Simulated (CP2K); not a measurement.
# C3H5N (propanenitrile): PM3

Aim: the vertical singlet–triplet gap of C3H5N (propanenitrile) at PM3, from 2 runs. 

The results are computed with CP2K 2026.2.

9 further runs of the same task are left out: 5 that didn't finish, 4 set aside as unsound or not needed.

**The experiment to reproduce.**

From NIST CCCBDB, for the gas: dipole moment 4.02 D.

The results are compared with them further down.

## (1) The molecule

The species is C3H5N (9 atoms), meant as a singlet with charge 0. As SMILES, `CCC#N`. Geometry: relaxed at PBE0-D4/def2-TZVP.

Bond lengths: C1–C2 1.526 Å, C2–C3 1.455 Å, C3–N4 1.150 Å, C1–H5 1.091 Å, C1–H6 1.091 Å, C1–H7 1.091 Å, C2–H8 1.094 Å, C2–H9 1.094 Å. Some angles: C1–C2–C3 112.4°, C2–C3–N4 179.0°, C1–C2–H8 110.8°, C1–C2–H9 110.8°, C3–C2–H8 108.0°, C3–C2–H9 108.0°, C2–C1–H5 110.9°, C2–C1–H6 109.9°, C2–C1–H7 110.9°, H8–C2–H9 106.7°.

## (2) The energy at PM3

mol.inp

```
&GLOBAL
 PROJECT mol
 RUN_TYPE ENERGY
 PRINT_LEVEL MEDIUM
&END GLOBAL

&FORCE_EVAL
 METHOD QS
 &DFT
  ! Quickstep
  &QS
   METHOD PM3
   EPS_DEFAULT 1.0E-10
   &SE
    &COULOMB
     CUTOFF [angstrom] 50
     RC_RANGE [angstrom] 0
    &END COULOMB
    &EXCHANGE
     CUTOFF [angstrom] 50
     RC_RANGE [angstrom] 0
    &END EXCHANGE
   &END SE
  &END QS
  &POISSON
   PERIODIC NONE
   POISSON_SOLVER ANALYTIC
  &END POISSON
  &SCF
   SCF_GUESS ATOMIC
   EPS_SCF 1.0E-07
   MAX_SCF 30
   &OT
    MINIMIZER DIIS
    PRECONDITIONER FULL_ALL
   &END OT
   &OUTER_SCF
    EPS_SCF 1.0E-07
    MAX_SCF 8
   &END OUTER_SCF
  &END SCF
  &PRINT
   &MOMENTS
    PERIODIC F
    REFERENCE COM
    MAX_MOMENT 1
   &END MOMENTS
   &MO_CUBES
    NLUMO 1
    NHOMO -1
    WRITE_CUBE F
   &END MO_CUBES
   &HIRSHFELD OFF
   &END HIRSHFELD
  &END PRINT
 &END DFT
 ! atoms, cell and kinds
 &SUBSYS
  &CELL
   ABC 15.1 15.3 14.9
   PERIODIC NONE
  &END CELL
  &COORD
   C     -0.406530     0.827960    -0.438170
   C     -0.117130    -0.318420     0.526230
   C      0.980750    -1.159530     0.075140
   N      1.850440    -1.812720    -0.296990
   H     -0.677880     0.448780    -1.424000
   H     -1.233850     1.430130    -0.060230
   H      0.466080     1.472300    -0.550620
   H     -0.999220    -0.953050     0.650040
   H      0.137320     0.064530     1.518590
  &END COORD
  &TOPOLOGY
   &CENTER_COORDINATES
   &END CENTER_COORDINATES
  &END TOPOLOGY
 &END SUBSYS
&END FORCE_EVAL
```

Started as:

```console
OMP_NUM_THREADS=1 cp2k.psmp -i mol.inp -o mol.out
```

What it wrote:

```text
CP2K| version string:                                       CP2K version 2026.2
[...]
 GLOBAL| Method name                                                        CP2K
[...]
 GLOBAL| Run type                                                         ENERGY
[...]
                             - Atoms:                                          9
[...]
                             - Spherical basis functions:                     21
[...]
 Number of electrons:                                                         22
[...]
     1 OT DIIS     0.15E+00    0.0     0.36041922       -17.5437165687 -1.75E+01
[...]
     8 OT DIIS     0.15E+00    0.0     0.00000008       -21.8391546034 -1.13E-12
  *** SCF run converged in     8 steps ***
  Core-core repulsion energy [eV]:                           1270.60715078716044
  Core Hamiltonian energy [eV]:                              -897.95986865272914
  Two-electron integral energy [eV]:                        -1933.84180229777303
  Electronic energy [eV]:                                   -1864.88076980161554
  Total energy [eV]:                                         -594.27361901445511
  Atomic reference energy [eV]:                               595.09853035019114
  Heat of formation [kcal/mol]:                                19.02290882199740
[...]
 SE_DIPOLE| Moment [Debye]          2.43006178      -1.92127195      -0.92805928
 SE_DIPOLE| Derivative [a.u.]       0.00000000       0.00000000       0.00000000
 *** WARNING in qs_scf_post_se.F:140 :: Printing of MO cube files not ***
 *** implemented for Semi-Empirical method.                           ***
 ENERGY| Total FORCE_EVAL ( QS ) energy [hartree]            -21.839154603350728
[...]
```

Run time: 0.44 s. Hardware: 1 thread of Arm Neoverse V2, shared host.

## (3) The triplet at the same level

calc.inp

```
&global
   project calc
   run_type ENERGY
   print_level MEDIUM
&end global

&force_eval
   method Quickstep
   &dft
      charge 0
      multiplicity 3
      lsd T
      # Quickstep
      &qs
         method PM3
         eps_default 1.0E-10
         &se
            &coulomb
               cutoff [angstrom] 50
               rc_range [angstrom] 0
            &end coulomb
            &exchange
               cutoff [angstrom] 50
               rc_range [angstrom] 0
            &end exchange
         &end se
      &end qs
      &poisson
         periodic NONE
         poisson_solver ANALYTIC
      &end poisson
      &scf
         scf_guess ATOMIC
         eps_scf 1.0E-07
         max_scf 40
         &ot ON
            minimizer CG
            preconditioner FULL_SINGLE_INVERSE
            linesearch 3PNT
         &end ot
         &outer_scf
            eps_scf 1.0E-07
            max_scf 10
         &end outer_scf
      &end scf
      &print
         &moments
            periodic F
            reference COM
            max_moment 1
         &end moments
         &mo_cubes
            nlumo 1
            nhomo -1
            write_cube F
         &end mo_cubes
         &hirshfeld OFF
         &end hirshfeld
      &end print
   &end dft
   &subsys
      &cell
         abc [angstrom] 15.1 15.3 14.9
         periodic NONE
      &end cell
      &coord
         C     -0.406530     0.827960    -0.438170
         C     -0.117130    -0.318420     0.526230
         C      0.980750    -1.159530     0.075140
         N      1.850440    -1.812720    -0.296990
         H     -0.677880     0.448780    -1.424000
         H     -1.233850     1.430130    -0.060230
         H      0.466080     1.472300    -0.550620
         H     -0.999220    -0.953050     0.650040
         H      0.137320     0.064530     1.518590
      &end coord
      &topology
         &center_coordinates
         &end center_coordinates
      &end topology
   &end subsys
&end force_eval
```

Started as:

```console
OMP_NUM_THREADS=1 cp2k.psmp -i calc.inp -o calc.out
```

What it wrote:

```text
CP2K| version string:                                       CP2K version 2026.2
[...]
 GLOBAL| Method name                                                        CP2K
[...]
 GLOBAL| Run type                                                         ENERGY
[...]
                             - Atoms:                                          9
[...]
                             - Spherical basis functions:                     21
[...]
 Number of electrons:                                                         12
[...]
     1 OT CG       0.64E-01    0.0     0.17406149       -17.6738903450 -1.77E+01
[...]
    33 OT CG       0.45E+00    0.0     0.00000006       -21.6562669290 -1.34E-12
  *** SCF run converged in    33 steps ***
  Core-core repulsion energy [eV]:                           1270.60715078716044
  Core Hamiltonian energy [eV]:                              -891.83239143849312
  Two-electron integral energy [eV]:                        -1936.14350330588218
  Electronic energy [eV]:                                   -1859.90414309143443
  Total energy [eV]:                                         -589.29699230427377
  Atomic reference energy [eV]:                               595.09853035019114
  Heat of formation [kcal/mol]:                               133.78665620635201
[...]
 SE_DIPOLE| Moment [Debye]          2.47232123      -1.94107519      -0.96109856
 SE_DIPOLE| Derivative [a.u.]       0.00000000       0.00000000       0.00000000
 *** WARNING in qs_scf_post_se.F:140 :: Printing of MO cube files not ***
 *** implemented for Semi-Empirical method.                           ***
 ENERGY| Total FORCE_EVAL ( QS ) energy [hartree]            -21.656266928970936
[...]
```

Run time: 2.3 s. Hardware: 1 thread of Arm Neoverse V2, shared host.

## (4) Results

At PM3:

```
                                        quantity           value
                           singlet: total energy    -21.83915 Eh
                          singlet: dipole moment          3.23 D
                      singlet: heat of formation   19.0 kcal/mol
                           triplet: total energy    -21.65627 Eh
                          triplet: dipole moment          3.29 D
                      triplet: heat of formation  133.8 kcal/mol
vertical energy of the triplet above the singlet        4.977 eV
```

What this shows: At this shape the triplet lies 4.98 eV (115 kcal/mol) above the singlet. Experiment gives 4.02 D for the dipole moment (NIST CCCBDB), so the computed value is 0.79 D (20 %) too low.
